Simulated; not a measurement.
WSe2 in space group P6_3/mmc (No. 194; W on 2c, Se on 4f) is relaxed with r²SCAN+D4 in a plane-wave PAW code. What lattice parameters of the conventional cell result?

a = 3.302 Å, c = 13.225 Å.

Give the free coordinates with the occupied sites.

In one choice of origin and axes:

```tsv
atom	site	symmetry	x	y	z
W	2c	-6m2	0.3333	0.6667	0.2500
Se	4f	3m.	0.6667	0.3333	0.1242
```

Is it a metal or does it have a gap at this level?

A gap of 1.17 eV, indirect.

Measured, for comparison: gap (eV) 1.20 [bulk 2H; room temperature; as given in Carlos M. O. Bastos, Rafael Besse, Juarez L. F. Da Silva et al., Physical Review Materials (2019), arXiv:1903.08112] against 1.17 (1.09 with spin–orbit coupling); HSE06 1.53; a (Å) 3.282 [room temperature; 300 K; as given in arXiv:1605.07067] against 3.302; c (Å) 12.960 [room temperature; 300 K; as given in arXiv:1605.07067] against 13.225. The calculation is for a static lattice.

The r²SCAN+D4 relaxation kept the symmetry of its start. No spin polarisation was allowed. Spin–orbit coupling is left out wherever it is not named.

Potentials: the earlier of the program's two PAW sets. The files were generated under PBE; for other functionals the program regenerates the frozen cores, and for LDA and PBEsol the local potential too.
